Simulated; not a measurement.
InN:
```cif
data_In2N2
_chemical_formula_sum 'In2 N2'
_space_group_name_H-M_alt 'P 1'
_space_group_IT_number 1
_cell_length_a 3.53691
_cell_length_b 3.53691
_cell_length_c 5.71348
_cell_angle_alpha 90.000
_cell_angle_beta 90.000
_cell_angle_gamma 120.000
loop_
_space_group_symop_operation_xyz
  'x, y, z'
loop_
_atom_site_label
_atom_site_type_symbol
_atom_site_fract_x
_atom_site_fract_y
_atom_site_fract_z
_atom_site_occupancy
In1 In 0.66667 0.33333 0.00203 1
In2 In 0.33333 0.66667 0.50203 1
N1 N 0.66667 0.33333 0.62317 1
N2 N 0.33333 0.66667 0.12317 1
```

Relaxed with PBEsol. DFT-PBEsol with PAW potentials gives no gap.

**Question.** What gap does HSE06 give on the same cell (PAW)?

**Answer.** 0.70 eV. The hybrid was solved on a coarser mesh and at special points; its gap is the smallest among all of these. On such a mesh it can open a false gap in a semimetal.

```csv
k,v1 PBEsol,c1 PBEsol,v1 HSE06,c1 HSE06
Γ,0.00,0.00,0.00,0.70
A,-0.45,2.31,___,___
K,-2.16,4.81,-2.33,5.94
H,-1.26,5.15,___,___
M,-0.89,3.79,___,___
L,-1.58,3.34,___,___
```

**Question.** Top valence (v1) and lowest conduction level (c1) in eV from each method's valence maximum (which need not be a listed point): supply the withheld HSE06 values.

**Answer.** 
- L, v1 HSE06: -1.70
- L, c1 HSE06: 4.51
- M, v1 HSE06: -0.96
- M, c1 HSE06: 5.08
- H, v1 HSE06: -1.37
- H, c1 HSE06: 6.49
- A, v1 HSE06: -0.49
- A, c1 HSE06: 3.44

Cost on shared cores: the PBEsol run (SCF on a 13×13×7 mesh, then bands and DOS) around 80 core-seconds (rough), the HSE06 run (SCF on 7×7×4, then a few points) very roughly 4 core-minutes; the tasks are unlike.

Space group P6_3mc (wurtzite). The cell was relaxed with PBEsol under the symmetry of its start. The measured gap is 0.77 eV (E0, Γ; static lattice; as given in arXiv:2302.06325), which this level misses. Spin–orbit coupling is left out wherever it is not named.

Potentials: the later of the program's two PAW sets.
